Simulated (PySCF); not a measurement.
# C₃H₄: fields and orbitals, part 2 of 3

Aim: take C₃H₄ and localise its valence orbitals, see where an electron leaves and enters and compute its lowest excited states.

PySCF 2.14.0; Gaussian basis, gas phase.

## 4. Removing and adding an electron (PBE/def2-svp)

Input file input.py:

```python
import numpy as np
from pyscf import gto, scf, dft
from pyscf.scf import atom_ks, atom_hf
from scipy.linalg import block_diag

def solve(mol, dm0=None, hcore=None):
    mf = (dft.UKS if mol.spin else dft.RKS)(mol, xc='pbe')
    mf.grids.level = 3
    mf = mf.density_fit(auxbasis='def2-universal-jkfit')
    mf.conv_tol, mf.max_cycle = 1e-8, 80
    if hcore is not None:
        mf.get_hcore = lambda *args: hcore
    mf.kernel(dm0)
    if not mf.converged:
        mf = mf.newton().run(mf.mo_coeff, mf.mo_occ, max_cycle=30)
    assert mf.converged, 'SCF not converged'
    return mf

mol = gto.M(atom='''
C     -1.29347     0.00011    -0.00009
C     -0.00002    -0.00029     0.00018
C      1.29348     0.00010    -0.00009
H     -1.86083     0.64814     0.64839
H     -1.86083    -0.64794    -0.64842
H      1.86085    -0.64848     0.64783
H      1.86084     0.64872    -0.64786
''', basis='def2-svp', charge=0, spin=0, verbose=4)
mf = solve(mol)
out = dict(e0=mf.e_tot, dm0=mf.make_rdm1(), c=mf.mo_coeff, occ=mf.mo_occ, eps=mf.mo_energy)
for name, dq, spin in [('cation', 1, 1), ('anion', -1, 1)]:
    ion = mol.copy().set(charge=mol.charge + dq, spin=spin).build()
    mi = solve(ion)
    if spin and dq > 0 and mol.nao < 130:
        c, _, stable, _ = mi.stability(return_status=True)
        if not stable:
            mi = solve(ion, mi.make_rdm1(c, mi.mo_occ))
    print(name, 'vertical energy change / eV', (mi.e_tot - mf.e_tot) * 27.211386)
    out.update({'e_' + name: mi.e_tot, 'dm_' + name: mi.make_rdm1(), 's2_' + name: mi.spin_square()[0], 'eps_' + name: mi.mo_energy, 'occ_' + name: mi.mo_occ})
# spherically averaged free atoms, for the promolecule
atm = atom_ks.get_atm_nrks(mol, xc='pbe')
pro = block_diag(*[(atm[a[0]][2] * atm[a[0]][3]) @ atm[a[0]][2].T for a in mol._atom])
np.savez('result.npz', pro=pro, **out)
```

Launch:

```console
$ OMP_NUM_THREADS=1 python input.py
```

What it wrote:

```text
[ENV] PYSCF_TMPDIR <dir>
[ENV] PYSCF_MAX_MEMORY 1375
[INPUT] verbose = 4
[INPUT] num. atoms = 7
[INPUT] num. electrons = 22
[INPUT] charge = 0
[INPUT] spin (= nelec alpha-beta = 2S) = 0
[INPUT] symmetry False subgroup None
[INPUT] Mole.unit = angstrom
[INPUT] Symbol           X                Y                Z      unit          X                Y                Z       unit  Magmom
[INPUT]  1 C     -1.293470000000   0.000110000000  -0.000090000000 AA   -2.444304050341   0.000207869874  -0.000170075351 Bohr   0.0
[INPUT]  2 C     -0.000020000000  -0.000290000000   0.000180000000 AA   -0.000037794522  -0.000548020576   0.000340150702 Bohr   0.0
[INPUT]  3 C      1.293480000000   0.000100000000  -0.000090000000 AA    2.444322947602   0.000188972612  -0.000170075351 Bohr   0.0
[INPUT]  4 H     -1.860830000000   0.648140000000   0.648390000000 AA   -3.516459064374   1.224807090376   1.225279521907 Bohr   0.0
[INPUT]  5 H     -1.860830000000  -0.647940000000  -0.648420000000 AA   -3.516459064374  -1.224429145151  -1.225336213690 Bohr   0.0
[INPUT]  6 H      1.860850000000  -0.648480000000   0.647830000000 AA    3.516496858897  -1.225449597258   1.224221275277 Bohr   0.0
[INPUT]  7 H      1.860840000000   0.648720000000  -0.647860000000 AA    3.516477961636   1.225903131528  -1.224277967061 Bohr   0.0

nuclear repulsion = 59.7035272177924
number of shells = 30
number of NR pGTOs = 100
number of NR cGTOs = 62
basis = def2-svp
ecp = {}

******** <class 'pyscf.df.df_jk.DFRKS'> ********
method = DFRKS
initial guess = minao
damping factor = 0
level_shift factor = 0
DIIS = <class 'pyscf.scf.diis.CDIIS'>
diis_start_cycle = 1
diis_space = 8
diis_damp = 0
SCF conv_tol = 1e-08
SCF conv_tol_grad = None
SCF max_cycles = 80
direct_scf = False
XC library pyscf.dft.libxc version 7.0.0
    S. Lehtola, C. Steigemann, M. J.T. Oliveira, and M. A.L. Marques.,  SoftwareX 7, 1–5 (2018)
XC functionals = pbe
    J. P. Perdew, K. Burke, and M. Ernzerhof.,  Phys. Rev. Lett. 77, 3865 (1996)
    J. P. Perdew, K. Burke, and M. Ernzerhof.,  Phys. Rev. Lett. 78, 1396 (1997)
    J. P. Perdew, K. Burke, and M. Ernzerhof.,  Phys. Rev. Lett. 77, 3865 (1996)
    J. P. Perdew, K. Burke, and M. Ernzerhof.,  Phys. Rev. Lett. 78, 1396 (1997)
radial grids:
    Treutler-Ahlrichs [JCP 102, 346 (1995); DOI:10.1063/1.469408] (M4) radial grids

becke partition: Becke, JCP 88, 2547 (1988); DOI:10.1063/1.454033
pruning grids: <function nwchem_prune at 0x7da04445f600>
grids dens level: 3
symmetrized grids: False
atomic radii adjust function: <function treutler_atomic_radii_adjust at 0x7da04445fba0>
small_rho_cutoff = 0
Set gradient conv threshold to 0.0001
Initial guess from minao.
tot grids = 81592
init E= -116.579842454808
[... the frontier-level lines of each cycle are left out ...]
cycle= 1 E= -116.36342751723  delta_E= 0.216  |g|= 0.38  |ddm|= 2.98
cycle= 2 E= -116.343556591484  delta_E= 0.0199  |g|= 0.465  |ddm|= 0.93
cycle= 3 E= -116.406287060897  delta_E= -0.0627  |g|= 0.0358  |ddm|= 0.555
cycle= 4 E= -116.406310307641  delta_E= -2.32e-05  |g|= 0.0342  |ddm|= 0.0586
cycle= 5 E= -116.406626248887  delta_E= -0.000316  |g|= 0.00108  |ddm|= 0.0369
cycle= 6 E= -116.406626632657  delta_E= -3.84e-07  |g|= 0.000115  |ddm|= 0.00279
cycle= 7 E= -116.406626636268  delta_E= -3.61e-09  |g|= 1.63e-05  |ddm|= 0.000177
Extra cycle  E= -116.406626636179  delta_E= 8.87e-11  |g|= 2.42e-05  |ddm|= 5.16e-05
converged SCF energy = -116.406626636179

******** <class 'pyscf.df.df_jk.DFUKS'> ********
method = DFUKS
initial guess = minao
damping factor = 0
level_shift factor = 0
DIIS = <class 'pyscf.scf.diis.CDIIS'>
diis_start_cycle = 1
diis_space = 8
diis_damp = 0
SCF conv_tol = 1e-08
SCF conv_tol_grad = None
SCF max_cycles = 80
direct_scf = False
number electrons alpha = 11  beta = 10
XC library pyscf.dft.libxc version 7.0.0
    S. Lehtola, C. Steigemann, M. J.T. Oliveira, and M. A.L. Marques.,  SoftwareX 7, 1–5 (2018)
XC functionals = pbe
    J. P. Perdew, K. Burke, and M. Ernzerhof.,  Phys. Rev. Lett. 77, 3865 (1996)
    J. P. Perdew, K. Burke, and M. Ernzerhof.,  Phys. Rev. Lett. 78, 1396 (1997)
    J. P. Perdew, K. Burke, and M. Ernzerhof.,  Phys. Rev. Lett. 77, 3865 (1996)
    J. P. Perdew, K. Burke, and M. Ernzerhof.,  Phys. Rev. Lett. 78, 1396 (1997)
radial grids:
    Treutler-Ahlrichs [JCP 102, 346 (1995); DOI:10.1063/1.469408] (M4) radial grids

becke partition: Becke, JCP 88, 2547 (1988); DOI:10.1063/1.454033
pruning grids: <function nwchem_prune at 0x7da04445f600>
grids dens level: 3
symmetrized grids: False
atomic radii adjust function: <function treutler_atomic_radii_adjust at 0x7da04445fba0>
small_rho_cutoff = 0
Set gradient conv threshold to 0.0001
tot grids = 81592
init E= -116.579842454808



cycle= 1 E= -116.025860119974  delta_E= 0.554  |g|= 0.143  |ddm|= 2.09
cycle= 2 E= -115.969656510253  delta_E= 0.0562  |g|= 0.332  |ddm|= 0.708
cycle= 3 E= -116.02125363003  delta_E= -0.0516  |g|= 0.157  |ddm|= 0.71
cycle= 4 E= -116.032485190093  delta_E= -0.0112  |g|= 0.0912  |ddm|= 0.476
cycle= 5 E= -116.037721217922  delta_E= -0.00524  |g|= 0.0143  |ddm|= 0.164
cycle= 6 E= -116.037802084534  delta_E= -8.09e-05  |g|= 0.0115  |ddm|= 0.0327
cycle= 7 E= -116.037840778123  delta_E= -3.87e-05  |g|= 0.00856  |ddm|= 0.00859
cycle= 8 E= -116.037878659514  delta_E= -3.79e-05  |g|= 0.00391  |ddm|= 0.00589
cycle= 9 E= -116.037882622787  delta_E= -3.96e-06  |g|= 0.00288  |ddm|= 0.00217
...
    J. P. Perdew, K. Burke, and M. Ernzerhof.,  Phys. Rev. Lett. 78, 1396 (1997)
    J. P. Perdew, K. Burke, and M. Ernzerhof.,  Phys. Rev. Lett. 77, 3865 (1996)
    J. P. Perdew, K. Burke, and M. Ernzerhof.,  Phys. Rev. Lett. 78, 1396 (1997)
radial grids:
    Treutler-Ahlrichs [JCP 102, 346 (1995); DOI:10.1063/1.469408] (M4) radial grids

becke partition: Becke, JCP 88, 2547 (1988); DOI:10.1063/1.454033
pruning grids: <function nwchem_prune at 0x7da04445f600>
grids dens level: 3
symmetrized grids: False
atomic radii adjust function: <function treutler_atomic_radii_adjust at 0x7da04445fba0>
small_rho_cutoff = 0
Set gradient conv threshold to 0.0001
tot grids = 81592
init E= -116.579842454808




cycle= 1 E= -116.149467139419  delta_E= 0.43  |g|= 0.482  |ddm|= 2.34
cycle= 2 E= -115.764772407779  delta_E= 0.385  |g|= 0.873  |ddm|= 13.5
cycle= 3 E= -116.262758091722  delta_E= -0.498  |g|= 0.263  |ddm|= 13.5
cycle= 4 E= -116.29511757549  delta_E= -0.0324  |g|= 0.13  |ddm|= 1.97
cycle= 5 E= -116.298472083507  delta_E= -0.00335  |g|= 0.105  |ddm|= 1.68
cycle= 6 E= -116.304684737339  delta_E= -0.00621  |g|= 0.0148  |ddm|= 0.807
cycle= 7 E= -116.304838156458  delta_E= -0.000153  |g|= 0.0041  |ddm|= 0.0589
cycle= 8 E= -116.304851993646  delta_E= -1.38e-05  |g|= 0.00319  |ddm|= 0.0392
cycle= 9 E= -116.304858066251  delta_E= -6.07e-06  |g|= 0.00152  |ddm|= 0.0152
cycle= 10 E= -116.304858903051  delta_E= -8.37e-07  |g|= 0.00117  |ddm|= 0.00968
cycle= 11 E= -116.304859907907  delta_E= -1e-06  |g|= 0.000544  |ddm|= 0.0199
cycle= 12 E= -116.304860143299  delta_E= -2.35e-07  |g|= 0.000205  |ddm|= 0.0106
cycle= 13 E= -116.304860179652  delta_E= -3.64e-08  |g|= 2.37e-05  |ddm|= 0.00592
cycle= 14 E= -116.304860180271  delta_E= -6.19e-10  |g|= 6.27e-06  |ddm|= 0.000271
Extra cycle  E= -116.304860180256  delta_E= 1.47e-11  |g|= 9.21e-06  |ddm|= 6.72e-05
converged SCF energy = -116.304860180256  <S^2> = 0.75146501  2S+1 = 2.0014645
anion vertical energy change / eV 2.769206313961484
Spherically averaged atomic KS for {'H', 'C'}

******** <class 'pyscf.scf.atom_ks.AtomSphAverageRKS'> ********
method = AtomSphAverageRKS
initial guess = vsap
damping factor = 0
level_shift factor = 0
diis_start_cycle = 1
diis_space = 12
SCF conv_tol = 1e-09
SCF conv_tol_grad = None
SCF max_cycles = 50
direct_scf = True
direct_scf_tol = 1e-13
XC library pyscf.dft.libxc version 7.0.0
    S. Lehtola, C. Steigemann, M. J.T. Oliveira, and M. A.L. Marques.,  SoftwareX 7, 1–5 (2018)
XC functionals = pbe
    J. P. Perdew, K. Burke, and M. Ernzerhof.,  Phys. Rev. Lett. 77, 3865 (1996)
    J. P. Perdew, K. Burke, and M. Ernzerhof.,  Phys. Rev. Lett. 78, 1396 (1997)
    J. P. Perdew, K. Burke, and M. Ernzerhof.,  Phys. Rev. Lett. 77, 3865 (1996)
    J. P. Perdew, K. Burke, and M. Ernzerhof.,  Phys. Rev. Lett. 78, 1396 (1997)
radial grids:
    Treutler-Ahlrichs [JCP 102, 346 (1995); DOI:10.1063/1.469408] (M4) radial grids

becke partition: Becke, JCP 88, 2547 (1988); DOI:10.1063/1.454033
pruning grids: <function nwchem_prune at 0x7da04445f600>
grids dens level: 3
symmetrized grids: False
atomic radii adjust function: <function treutler_atomic_radii_adjust at 0x7da04445fba0>
User specified grid scheme (100, 434)
small_rho_cutoff = 0
Set gradient conv threshold to 3.16228e-05
tot grids = 24752
init E= 22.0303722768279
cycle= 1 E= 22.0148124647247  delta_E= -0.0156  |g|=    0  |ddm|= 0.663
cycle= 2 E= 22.0089518729969  delta_E= -0.00586  |g|=    0  |ddm|= 0.41
cycle= 3 E= 22.004366212904  delta_E= -0.00459  |g|=    0  |ddm|= 0.203
cycle= 4 E= 22.00420096893  delta_E= -0.000165  |g|=    0  |ddm|= 0.0675
cycle= 5 E= 22.0040774996383  delta_E= -0.000123  |g|=    0  |ddm|= 0.0337
cycle= 6 E= 22.0040728489497  delta_E= -4.65e-06  |g|=    0  |ddm|= 0.0113
cycle= 7 E= 22.0040694053506  delta_E= -3.44e-06  |g|=    0  |ddm|= 0.00564
cycle= 8 E= 22.0040692742995  delta_E= -1.31e-07  |g|=    0  |ddm|= 0.00189
cycle= 9 E= 22.0040691774134  delta_E= -9.69e-08  |g|=    0  |ddm|= 0.000946
cycle= 10 E= 22.0040691737196  delta_E= -3.69e-09  |g|=    0  |ddm|= 0.000318
cycle= 11 E= 22.0040691708685  delta_E= -2.85e-09  |g|=    0  |ddm|= 0.000108
cycle= 12 E= 22.0040691708116  delta_E= -5.69e-11  |g|=    0  |ddm|= 1.22e-05
Extra cycle  E= 22.0040691708069  delta_E= -4.66e-12  |g|=    0  |ddm|= 1.13e-05
Atomic HF for atom  C  converged. SCF energy = 22.0040691708069

******** <class 'pyscf.scf.atom_ks.AtomSphAverageRKS'> ********
method = AtomSphAverageRKS
initial guess = vsap
damping factor = 0
level_shift factor = 0
diis_start_cycle = 1
diis_space = 12
SCF conv_tol = 1e-09
SCF conv_tol_grad = None
SCF max_cycles = 50
direct_scf = True
direct_scf_tol = 1e-13
XC library pyscf.dft.libxc version 7.0.0
    S. Lehtola, C. Steigemann, M. J.T. Oliveira, and M. A.L. Marques.,  SoftwareX 7, 1–5 (2018)
XC functionals = pbe
    J. P. Perdew, K. Burke, and M. Ernzerhof.,  Phys. Rev. Lett. 77, 3865 (1996)
    J. P. Perdew, K. Burke, and M. Ernzerhof.,  Phys. Rev. Lett. 78, 1396 (1997)
    J. P. Perdew, K. Burke, and M. Ernzerhof.,  Phys. Rev. Lett. 77, 3865 (1996)
    J. P. Perdew, K. Burke, and M. Ernzerhof.,  Phys. Rev. Lett. 78, 1396 (1997)
radial grids:
    Treutler-Ahlrichs [JCP 102, 346 (1995); DOI:10.1063/1.469408] (M4) radial grids

becke partition: Becke, JCP 88, 2547 (1988); DOI:10.1063/1.454033
pruning grids: <function nwchem_prune at 0x7da04445f600>
grids dens level: 3
symmetrized grids: False
atomic radii adjust function: <function treutler_atomic_radii_adjust at 0x7da04445fba0>
User specified grid scheme (100, 434)
small_rho_cutoff = 0
Set gradient conv threshold to 3.16228e-05
tot grids = 26240
init E= 59.2569061281633
cycle= 1 E= 59.2466363543163  delta_E= -0.0103  |g|=    0  |ddm|= 0.262
cycle= 2 E= 59.2464855677369  delta_E= -0.000151  |g|=    0  |ddm|= 0.0321
cycle= 3 E= 59.2464821337653  delta_E= -3.43e-06  |g|=    0  |ddm|= 0.00484
cycle= 4 E= 59.2464820586992  delta_E= -7.51e-08  |g|=    0  |ddm|= 0.000716
cycle= 5 E= 59.2464820570478  delta_E= -1.65e-09  |g|=    0  |ddm|= 0.000106
cycle= 6 E= 59.2464820570172  delta_E= -3.05e-11  |g|=    0  |ddm|= 7.93e-06
Extra cycle  E= 59.2464820570108  delta_E= -6.44e-12  |g|=    0  |ddm|= 6.63e-06
Atomic HF for atom  H  converged. SCF energy = 59.2464820570108
```

Run time: 41 s. Hardware: 1 thread of Intel Xeon Platinum 8488C (Sapphire Rapids), shared host; peak memory 0.36 GiB.

The free atoms at the end serve only for the promolecule density; their printed energies are not used.

[end of part 2 of 3]
